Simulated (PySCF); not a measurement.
# CH3NS: geometry, coupled-cluster ionisations and excitations

Aim: predict the coupled-cluster ionisations and excitations of CH3NS (`NC=S`).

The runs use PySCF 2.14.0, with density-fitted response routines of our own; the level of theory stands in each step. All values are computed, except where a source is named. Atoms are numbered from 0 throughout.

### Step 1. The starting structure

6 atoms, charge 0, multiplicity 1; geometry from: GFN2-xTB.

Bonds of the start (Å): N0–C1 1.34, C1–S2 1.63, N0–H3 1.01, N0–H4 1.01, C1–H5 1.09.

### Step 2. Geometry optimisation at PBE0-D3(BJ)/def2-TZVP

What the job is given:

```
{"job": {"xc": "PBE0", "basis": "def2-TZVP", "d3": "d3bj", "grid": 2, "kind": "geom"}, "charge": 0, "multiplicity": 1}
N     -1.568920     0.354960     0.013680
C     -0.268290     0.642800    -0.101990
S      0.916570    -0.462970     0.037830
H     -1.831420    -0.600870     0.196980
H     -2.288970     1.051160    -0.075060
H     -0.038670     1.685650    -0.300240
```

**Question.** This job is followed by: EOM-CCSD/aug-cc-pVDZ, vertical, frozen core, gas phase. What will the session give for the following? point group; rotational constants (main isotopes); correlation energy, MP2 and CCSD; T1 diagnostic; first ionisation (EOM-IP-CCSD); lowest singlet (EOM-EE-CCSD).

As calculated:

| quantity | value |
| --- | --- |
| point group | Cs |
| rotational constants (main isotopes) | 63.14, 6.13, 5.59 GHz |
| correlation energy, MP2 and CCSD | -12.40, -13.13 eV |
| T1 diagnostic | 0.0185 |
| first ionisation (EOM-IP-CCSD) | 8.55 eV |
| lowest singlet (EOM-EE-CCSD) | 3.55 eV |

What this shows: Over 6 steps the energy fell by 0.011 eV; of the close pairs, C1–H5 changed most, 1.086 to 1.092 Å. MP2 recovers 94 % of the CCSD correlation energy. For the hole of the first ionisation, Koopmans' theorem lies 0.48 eV above EOM-IP-CCSD.

**Sources of the measured values.**

**Q: What are the rotational constants in the ground state?**
A: Millimeter-wave absorption of the vapour at room temperature and about 10 Pa gives A₀ = 61754.8024 ± 0.0081, B₀ = 6101.80024 ± 0.00014 and C₀ = 5549.82889 ± 0.00013 MHz for the parent isotopologue [1]. The uncertainties are one standard deviation, and the constants refer to the A-reduction; the S-reduction moves B and C by about 0.03 MHz, far more than their errors [1]. Zero-point motion separates these constants from equilibrium ones by up to roughly 1%, so a calculated geometry needs a vibrational correction before a finer comparison.

**Q: How do isotopic substitution and vibrational excitation change them?**
A: Samples of natural abundance gave A₀, B₀ and C₀ as follows: 61632.104, 5952.38931 and 5424.98705 MHz for ³⁴S; 60002.038, 6085.09318 and 5521.38188 MHz for ¹³C; 61319.746, 5919.64877 and 5395.37815 MHz for ¹⁵N [1]. Their uncertainties are below 0.1 MHz in A₀ and below 0.001 MHz in B₀ and C₀ [1].
For the parent species, A, B and C are 61118.626, 6098.12788 and 5552.46610 MHz in v₁₂ = 1, and 61890.776, 6101.04527 and 5544.50067 MHz in v₉ = 1 [1]. These two states were fitted with Coriolis coupling between them [1], so their constants depend on how that coupling is modelled. The ground-state set is therefore the cleaner test of a computed structure.

**Q: What is known of the dipole moment?**
A: The component along the a axis is 3.99 ± 0.02 D, a value quoted from earlier work, which found the b-component to be weak [1].

**Q: Where are the infrared bands?**
A: In solid argon at 3 K the strongest bands lie at 3519.4, 3402.2, 1597.6, 1432.0, 1287.6 and 393.1 cm⁻¹ [2]. By position, the upper two are the antisymmetric and symmetric NH₂ stretches. All six are observed band positions in a host, not harmonic frequencies of the free molecule.

**Q: Which bands from the same experiments belong to another molecule?**
A: UV irradiation of the matrix produces new bands, assigned to four conformers of the thiolimine tautomer, HN=CH–SH [2]. They should not be set beside a calculation on thioformamide. In the labels below, the first letter gives the S–H orientation and the second the N–H orientation (c for s-cis, t for s-trans).
The CN torsion is placed at 940.0 cm⁻¹ for cc and 912.7 cm⁻¹ for tc [2]. The N–H bend is placed at 1162.2 cm⁻¹ for cc, at 1171.8 and 1173.2 cm⁻¹ for ct, and at 1176.9 cm⁻¹ for tt [2]. Four further bands, at 1346.2 (ct), 1349.3 (cc), 1352.7 (tc) and 1358.0 cm⁻¹ (tt), are described as C–H stretches [2], though their position is that of a C–H bend. The conformers were told apart by their response to the irradiation wavelength and with the help of computed spectra [2], so the closely spaced bands are not an independent check on such calculations.

Sources

[1] "Millimeter- and submillimeter-wave spectroscopy of thioformamide and interstellar search toward Sgr B2(N)" (2020, arXiv:2009.07592)
[2] "Characterization of the Simplest Thiolimine: The Higher Energy Tautomer of Thioformamide" (2021, doi:10.1002/chem.202005188)

Of two timed runs behind this (inputs of 6 atoms), the shorter took 18 s of wall time and the longer 2 min, on 4 threads of Arm Neoverse V1 or Arm Neoverse V2. Among them: PBE0-D3(BJ)/def2-TZVP geometry optimisation, 18 s. The machines were shared with other jobs, which can slow a run.
